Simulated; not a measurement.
AlRu, first-principles data

AlRu:
```cif
data_AlRu
_chemical_formula_sum 'Al1 Ru1'
_space_group_name_H-M_alt 'P 1'
_space_group_IT_number 1
_cell_length_a 2.97626
_cell_length_b 2.97626
_cell_length_c 2.97626
_cell_angle_alpha 90.000
_cell_angle_beta 90.000
_cell_angle_gamma 90.000
loop_
_space_group_symop_operation_xyz
  'x, y, z'
loop_
_atom_site_label
_atom_site_type_symbol
_atom_site_fract_x
_atom_site_fract_y
_atom_site_fract_z
_atom_site_occupancy
Al1 Al 0.00000 0.00000 0.00000 1
Ru1 Ru 0.50000 0.50000 0.50000 1
```

Space group Pm-3m (No. 221), CsCl type; conventional cell a = 2.9763 Å, b = 2.9763 Å, c = 2.9763 Å, α = 90.00°, β = 90.00°, γ = 90.00°.

Method: plane-wave PAW PBEsol. The cell and atoms are relaxed at this level. Other levels are named where they apply.

Cell and energy:

```json
{
  "volume_per_atom": "13.18 Å³",
  "density": "8.07 g/cm³",
  "Formation energy from the elements (no fitted shifts)": "-60 kJ/mol of atoms"
}
```

Electronic structure:

```json
{
  "electronic_character": "metallic (no gap)",
  "Density of states at the Fermi level": "0.79 states/eV per atom (mean over ±0.08 eV)",
  "Gap with spin–orbit coupling": "none (metallic)"
}
```

Mechanics:

```json
{
 "Bulk modulus (Birch–Murnaghan fit)": "2190 kbar",
 "Pressure derivative B′": "4.4",
 "Elastic constants (relaxed ions, GPa)": "C11 = 340, C12 = 159, C44 = 136",
 "mechanical_stability": "stable (all eigenvalues of C positive)",
 "hill_bulk_and_shear_moduli": "219 and 116 GPa",
 "Young's modulus": "295 GPa",
 "Poisson's ratio": "0.28",
 "debye_temperature_from_the_elastic_constants": "531 K"
}
```

Measured values beside these (the calculation is for a static lattice, so differences also hold thermal and zero-point effects unless the basis says static lattice):

| quantity | measured | PBEsol | basis and source |
|---|---|---|---|
| ΔH_f (eV/atom) | -0.64 | -0.62 | room temperature; 298 K; as given in Amanda Wang, Ryan Kingsbury, Matthew McDermott et al., Scientific Reports (2021), doi:10.1038/s41598-021-94550-5 |

Symmetry was held in the PBEsol relaxation. No spin polarisation was allowed. As this level gives no gap, shear constants depend on the k-mesh and smearing (Fermi–Dirac, 0.1 eV here). The references are the lowest solids computed at this level, not always the standard phases. Scalar-relativistic: spin–orbit coupling is off unless named, which matters more the heavier the elements.

Potentials: the later of the program's two PAW sets.
